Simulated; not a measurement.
**Question.** AlFe (CsCl type, Pm-3m) is relaxed with DFT-PBEsol with PAW potentials. What lattice parameters of the conventional cell result?

**Answer.** a = 2.845 Å.

These are the values of the symmetrised cell.

Measured, for comparison: a (Å) 2.910 [room temperature; as given in Yibo Liu, Huizi Liu, Changzeng Fan et al., IUCrData (2023), doi:10.1107/s2414314623010659] against 2.845. The calculation is for a static lattice.

The PBEsol relaxation kept the symmetry of its start. Spin order of the final state: ferromagnetic, chosen from 3 collinear starts compared on coarse meshes (ties went to the first, and starts can fall back to one state), not a proven ground state.

Potentials: the later of the program's two PAW sets.
